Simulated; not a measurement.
**AlH₄+ (singlet): correlated methods under varied settings at scale of all distances = 1.000**

What do other methods and options give for AlH₄+ (singlet) at this geometry, and how long do they take?

Method: the settings change from run to run; program: unnamed code, Gaussian basis.

17 further runs of the same task are left out: 6 for a known fault of the program, 10 that didn't finish, 1 set aside as unsound or not needed.

## Step 1: The geometry

The geometry derives from a PBE0/def2-TZVP stationary point (not a proven minimum). All distances are scaled together.

5 atoms, charge 1, spin multiplicity 1.

Atoms are counted from 1 here; the program's logs count them from 0.

Bond lengths: Al1–H4 1.552 Å, Al1–H5 1.552 Å, H2–H3 0.770 Å. Angles: H4–Al1–H5 164.0°.

## Step 2: CCSD(T) on RHF/6-31G

Contents of in.yaml:

```yaml
crystal:
  periodic: [false, false, false]
  atoms:
    - {symbol: Al, position_ang: [0.000000, 0.000000, -0.118619]}
    - {symbol: H, position_ang: [0.000000, -0.384792, 1.922431]}
    - {symbol: H, position_ang: [0.000000, 0.384794, 1.922430]}
    - {symbol: H, position_ang: [0.000000, 1.536935, -0.334772]}
    - {symbol: H, position_ang: [0.000000, -1.536935, -0.334770]}
basis:
  gaussian: {orbitals: 6-31G}
total_charge: 1
magnetization: {spin_polarized: false}
correlation: {method: ccsd_t, electrons: valence}
scf: {lower_state_search: off}
```

Command:

```
dft run in.yaml --threads 1 --pin off --events-out ev --progress --plain --max-ram 2393MiB
```

Standard output:

```text
Functional definition: HF
  name "HF"
  cite "Fock, Z. Phys. 61, 126 (1930) doi:10.1007/BF01340294"
  parent pbe
  exchange = exact_x
  correlation = 0
these checks for a lower state are left out or cut short: stability, starts, cluster_reference, orbital_swaps, neighbouring_geometries, increment
266 factors; integrals over basis functions are off by at most 1.1e-3 eV
mean field evaluation 1: about -6635.7259 eV, gradient 7.5e0 eV
mean field evaluation 2: about -6635.7245 eV, gradient 7.4e0 eV
mean field evaluation 4: about -6636.0524 eV, gradient 1.5e-1 eV
mean field evaluation 8: about -6636.0523 eV, gradient 1.5e-4 eV
mean field -6636.05232783 eV, -243.8704249699 hartree, gradient 5.4e-7 eV, S^2 0.000000; 0 other end points of the search recorded, 0 dependent functions left out
5 core orbitals not correlated: weight in the atoms' cores, before any rotation towards them, 1.000 or more for the frozen orbitals, at most 0.000 for the correlated occupied ones
reference -6636.05232783 eV, -243.8704249699 hartree; 3, 3 occupied and 13, 13 virtual orbitals, 266 factors
second order -1.31183666 eV of doubles, -0.00000000 eV of singles
cycle   1  -1.67903098 eV  change   -3.7e-1 eV  update   5.0e-2
cycle   2  -1.87032241 eV  change   -1.9e-1 eV  update   2.1e-2
cycle   3  -1.87378970 eV  change   -3.5e-3 eV  update   4.2e-3
cycle   4  -1.87458787 eV  change   -8.0e-4 eV  update   1.3e-3
cycle   5  -1.87462260 eV  change   -3.5e-5 eV  update   4.3e-4
cycle   6  -1.87457562 eV  change    4.7e-5 eV  update   8.7e-5
cycle   7  -1.87462279 eV  change   -4.7e-5 eV  update   2.0e-5
cycle   8  -1.87462107 eV  change    1.7e-6 eV  update   5.3e-6
perturbative correction -0.01275655 eV, -0.0004687944 hartree
Total energy: -6637.93970545 eV, -243.9397848181 hartree
Checks for a lower state left out: stability, starts, cluster_reference, orbital_swaps, neighbouring_geometries, increment
```

Wall time 0.15 s (1 thread of Arm Neoverse V2, shared host).

From the report: correlation -1.8874 eV; T1 0.009; largest double amplitude 0.08.

## Step 3: NEVPT2(4,7)/cc-pVDZ

Changes to in.yaml since step 2:

```diff
@@ -9,6 +9,5 @@
 basis:
-  gaussian: {orbitals: 6-31G}
+  gaussian: {orbitals: cc-pVDZ}
 total_charge: 1
-magnetization: {spin_polarized: false}
-correlation: {method: ccsd_t, electrons: valence}
-scf: {lower_state_search: off}
+correlation: {method: sc_nevpt2, electrons: all, active_space: {window: {electrons: 4, orbitals: 7}}}
+output: {forces: true}
```

The command is unchanged.

Standard output (excerpt; [...] marks lines left out):

```text
Functional definition: HF
  name "HF"
  cite "Fock, Z. Phys. 61, 126 (1930) doi:10.1007/BF01340294"
  parent pbe
[...]
350 factors; integrals over basis functions are off by at most 1.6e-3 eV
[...]
mean field -6637.32159070 eV, -243.9170695201 hartree, gradient 5.6e-7 eV, S^2 0.000000; 0 other end points of the search recorded, 0 dependent functions left out
reference -6637.32159070 eV, -243.9170695201 hartree; 8, 8 occupied and 30, 30 virtual orbitals, 350 factors
state -6638.71960710 eV, -243.9684456753 hartree
state -6638.71960710 eV, -243.9684456753 hartree; corrected -6639.84159804 eV, -244.0096780815 hartree
state -6638.63086079 eV, -243.9651843084 hartree
state -6638.63086079 eV, -243.9651843084 hartree; corrected -6639.85705956 eV, -244.0102462819 hartree
state -6638.63086079 eV, -243.9651843084 hartree; corrected -6639.85705956 eV, -244.0102462819 hartree
the orbitals are reached from a further start. From the first start the search ends at -6638.71959523 eV, -243.9684452389 hartree
[...]
WARN: the results are in doubt because the forces break the atoms' symmetry
WARN: the results are in doubt because another end's mean lies 0.089 eV lower, and its corrected mean 0.015 eV higher
WARN: the results are in doubt because close orbitals or states may skew the forces
Total energy: -6639.85705956 eV, -244.0102462819 hartree
Atom 0 at     0.000000     0.000000    -0.118619 Å, force    -0.000000    -0.067489    -0.141484 eV/Å
Atom 1 at     0.000000    -0.384792     1.922431 Å, force     0.000000     0.072086     0.107903 eV/Å
Atom 2 at     0.000000     0.384794     1.922430 Å, force    -0.000000    -0.057505     0.087575 eV/Å
Atom 3 at     0.000000     1.536935    -0.334772 Å, force     0.000000     0.100826    -0.018491 eV/Å
Atom 4 at     0.000000    -1.536935    -0.334770 Å, force     0.000000    -0.047918    -0.035503 eV/Å
Dipole moment:    -0.000000    -0.002722     0.215887 e Å
In doubt: the forces break the atoms' symmetry
In doubt: another end's mean lies 0.089 eV lower, and its corrected mean 0.015 eV higher
In doubt: close orbitals or states may skew the forces
```

It took 2.1 s on 1 thread of Arm Neoverse V2, shared host.

From the report: 221 determinants; active occupations 1.97, 1.96, 0.03, 0.01, 0.01, 0.01, 0.01. Mind the lines of doubt at the end of the log.

## Step 4: CISD/def2-TZVP

Changes to in.yaml since step 3:

```diff
@@ -9,5 +9,5 @@
 basis:
-  gaussian: {orbitals: cc-pVDZ}
+  gaussian: {orbitals: def2-TZVP}
 total_charge: 1
-correlation: {method: sc_nevpt2, electrons: all, active_space: {window: {electrons: 4, orbitals: 7}}}
-output: {forces: true}
+correlation: {active_space: {ras: {orbitals: [3, 0, 53], electrons: 6, max_holes: 2, max_particles: 2}, fixed_orbitals: true}}
+accuracy: high
```

The command is unchanged.

Standard output:

```text
Functional definition: HF
  name "HF"
  cite "Fock, Z. Phys. 61, 126 (1930) doi:10.1007/BF01340294"
  parent pbe
  exchange = exact_x
  correlation = 0
1075 factors; integrals over basis functions are off by at most 3.9e-9 eV
mean field evaluation 1: about -6637.0746 eV, gradient 9.3e0 eV
mean field evaluation 2: about -6637.0725 eV, gradient 9.2e0 eV
mean field evaluation 4: about -6637.5841 eV, gradient 2.5e-1 eV
mean field evaluation 8: about -6637.5838 eV, gradient 8.4e-4 eV
mean field -6637.58375863 eV, -243.9267040138 hartree, gradient 9.2e-9 eV, S^2 0.000000; 0 other end points of the search recorded, 0 dependent functions left out
reference -6637.58375863 eV, -243.9267040138 hartree; 8, 8 occupied and 53, 53 virtual orbitals, 1075 factors
state -6640.53267663 eV, -244.0350747514 hartree
Total energy: -6640.53267663 eV, -244.0350747514 hartree
```

Wall time 1.4 s (1 thread of Arm Neoverse V2, shared host).

From the report: 10,080 determinants.

## Step 5: CISD/aug-cc-pVDZ

Changes to in.yaml since step 4:

```diff
@@ -9,5 +9,6 @@
 basis:
-  gaussian: {orbitals: def2-TZVP}
+  gaussian: {orbitals: aug-cc-pVDZ}
 total_charge: 1
-correlation: {active_space: {ras: {orbitals: [3, 0, 53], electrons: 6, max_holes: 2, max_particles: 2}, fixed_orbitals: true}}
-accuracy: high
+correlation: {active_space: {ras: {orbitals: [3, 0, 55], electrons: 6, max_holes: 2, max_particles: 2}, fixed_orbitals: true}}
+scf: {lower_state_search: light}
+output: {forces: true}
```

The command is unchanged.

Standard output (excerpt; [...] marks lines left out):

```text
Functional definition: HF
  name "HF"
  cite "Fock, Z. Phys. 61, 126 (1930) doi:10.1007/BF01340294"
  parent pbe
[...]
605 factors; integrals over basis functions are off by at most 1.1e-3 eV
[...]
mean field -6637.34492691 eV, -243.9179271101 hartree, gradient 6.4e-7 eV, S^2 0.000000; 0 other end points of the search recorded, 0 dependent functions left out
reference -6637.34492691 eV, -243.9179271101 hartree; 8, 8 occupied and 55, 55 virtual orbitals, 605 factors
state -6640.18804950 eV, -244.0224099381 hartree
[...]
Total energy: -6640.18804950 eV, -244.0224099381 hartree
Atom 0 at     0.000000     0.000000    -0.118619 Å, force    -0.000000     0.000000    -0.134302 eV/Å
Atom 1 at     0.000000    -0.384792     1.922431 Å, force    -0.000000    -0.191416     0.091554 eV/Å
Atom 2 at     0.000000     0.384794     1.922430 Å, force     0.000000     0.191416     0.091554 eV/Å
Atom 3 at     0.000000     1.536935    -0.334772 Å, force     0.000000     0.015048    -0.024403 eV/Å
Atom 4 at     0.000000    -1.536935    -0.334770 Å, force     0.000000    -0.015048    -0.024403 eV/Å
Dipole moment:    -0.000000    -0.000000     0.213943 e Å
```

Run time: 3 s. Hardware: 1 thread of Arm Neoverse V2, shared host; peak memory 0.37 GiB.

From the report: 11,020 determinants.

## Step 6: BCCD(T) on RHF/STO-3G

Changes to in.yaml since step 5:

```diff
@@ -9,6 +9,6 @@
 basis:
-  gaussian: {orbitals: aug-cc-pVDZ}
+  gaussian: {orbitals: STO-3G}
 total_charge: 1
-correlation: {active_space: {ras: {orbitals: [3, 0, 55], electrons: 6, max_holes: 2, max_particles: 2}, fixed_orbitals: true}}
-scf: {lower_state_search: light}
+magnetization: {spin_polarized: false}
+correlation: {method: bccd_t, electrons: valence}
 output: {forces: true}
```

Same command.

Standard output (excerpt; [...] marks lines left out):

```text
Functional definition: HF
  name "HF"
  cite "Fock, Z. Phys. 61, 126 (1930) doi:10.1007/BF01340294"
  parent pbe
[...]
140 factors; integrals over basis functions are off by at most 9.8e-5 eV
[...]
mean field -6560.20362035 eV, -241.0830363822 hartree, gradient 1.2e-6 eV, S^2 0.000000; 0 other end points of the search recorded, 0 dependent functions left out
5 core orbitals not correlated: weight in the atoms' cores, before any rotation towards them, 0.999 or more for the frozen orbitals, at most 0.001 for the correlated occupied ones
reference -6560.20362035 eV, -241.0830363822 hartree; 3, 3 occupied and 5, 5 virtual orbitals, 140 factors
second order -1.14511286 eV of doubles, -0.00000000 eV of singles
cycle   1  -1.53046667 eV  change   -3.9e-1 eV  update   5.3e-2
[...]
cycle   9  -1.75887551 eV  change    2.7e-6 eV  update   8.3e-7
perturbative correction -0.01091705 eV, -0.0004011943 hartree
[...]
Total energy: -6561.97341292 eV, -241.1480750593 hartree
Atom 0 at     0.000000     0.000000    -0.118619 Å, force    -0.000000    -0.000000    -1.256272 eV/Å
Atom 1 at     0.000000    -0.384792     1.922431 Å, force    -0.000000     0.514297     0.414119 eV/Å
Atom 2 at     0.000000     0.384794     1.922430 Å, force     0.000000    -0.514296     0.414119 eV/Å
Atom 3 at     0.000000     1.536935    -0.334772 Å, force    -0.000000    -1.097232     0.214017 eV/Å
Atom 4 at     0.000000    -1.536935    -0.334770 Å, force     0.000000     1.097232     0.214017 eV/Å
Dipole moment:     0.000000    -0.000000     0.067619 e Å
```

It took 0.15 s on 1 thread of Arm Neoverse V2, shared host.

From the report: correlation -1.7698 eV; largest double amplitude 0.08.

## Step 7: CCSD(T) on RHF/cc-pVDZ

Changes to in.yaml since step 6:

```diff
@@ -9,6 +9,8 @@
 basis:
-  gaussian: {orbitals: STO-3G}
+  gaussian: {orbitals: cc-pVDZ}
 total_charge: 1
 magnetization: {spin_polarized: false}
-correlation: {method: bccd_t, electrons: valence}
+hamiltonian: {pseudopotentials: {relativity: none}}
+correlation: {method: ccsd_t, electrons: outside_noble_gas}
+scf: {omitted_lower_state_checks: [cluster_reference]}
 output: {forces: true}
```

Same command.

Standard output (excerpt; [...] marks lines left out):

```text
Functional definition: HF
  name "HF"
  cite "Fock, Z. Phys. 61, 126 (1930) doi:10.1007/BF01340294"
  parent pbe
[...]
350 factors; integrals over basis functions are off by at most 1.6e-3 eV
[...]
mean field -6637.32159070 eV, -243.9170695201 hartree, gradient 5.6e-7 eV, S^2 0.000000; 0 other end points of the search recorded, 0 dependent functions left out
5 core orbitals not correlated: weight in the atoms' cores, before any rotation towards them, 1.000 or more for the frozen orbitals, at most 0.000 for the correlated occupied ones
reference -6637.32159070 eV, -243.9170695201 hartree; 3, 3 occupied and 30, 30 virtual orbitals, 350 factors
second order -2.16834031 eV of doubles, -0.00000000 eV of singles
cycle   1  -2.65813522 eV  change   -4.9e-1 eV  update   5.1e-2
[...]
cycle   9  -2.85918409 eV  change    3.2e-6 eV  update   2.0e-6
perturbative correction -0.02414178 eV, -0.0008871942 hartree
[...]
Total energy: -6640.20491658 eV, -244.0230297916 hartree
Atom 0 at     0.000000     0.000000    -0.118619 Å, force    -0.000000     0.000000    -0.099957 eV/Å
Atom 1 at     0.000000    -0.384792     1.922431 Å, force    -0.000000    -0.219331     0.077526 eV/Å
Atom 2 at     0.000000     0.384794     1.922430 Å, force    -0.000000     0.219331     0.077526 eV/Å
Atom 3 at     0.000000     1.536935    -0.334772 Å, force     0.000000     0.021278    -0.027548 eV/Å
Atom 4 at     0.000000    -1.536935    -0.334770 Å, force     0.000000    -0.021278    -0.027548 eV/Å
Dipole moment:     0.000000    -0.000000     0.215653 e Å
Checks for a lower state left out: cluster_reference
```

It took 0.42 s on 1 thread of Arm Neoverse V2, shared host.

From the report: correlation -2.8833 eV; T1 0.009; largest double amplitude 0.07.

## Step 8: The runs in one table

 † marks a result that the program doubts.

| level | correlated | functions | energy (eV) | time |
| --- | --- | --- | --- | --- |
| CCSD(T) on RHF/6-31G | valence | 21 | -6637.9397 | 0.15 s |
| NEVPT2(4,7)/cc-pVDZ † | all | 38 | -6639.8571 | 2.1 s |
| CISD/def2-TZVP | valence | 61 | -6640.5327 | 1.4 s |
| CISD/aug-cc-pVDZ | valence | 63 | -6640.1880 | 3 s |
| BCCD(T) on RHF/STO-3G | valence | 13 | -6561.9734 | 0.15 s |
| CCSD(T) on RHF/cc-pVDZ | outside noble gas | 38 | -6640.2049 | 0.42 s |

## Step 9: Summary of results

```
quantity                         value
    runs                             6
quickest  CCSD(T) on RHF/6-31G, 0.15 s
 slowest         CISD/aug-cc-pVDZ, 3 s
```

**Reading.** Total energies in different bases, with other cores or another treatment of relativity can't be set against each other. CISD/aug-cc-pVDZ took 20 times as long as CCSD(T) on RHF/6-31G; the jobs differ in more than the method.
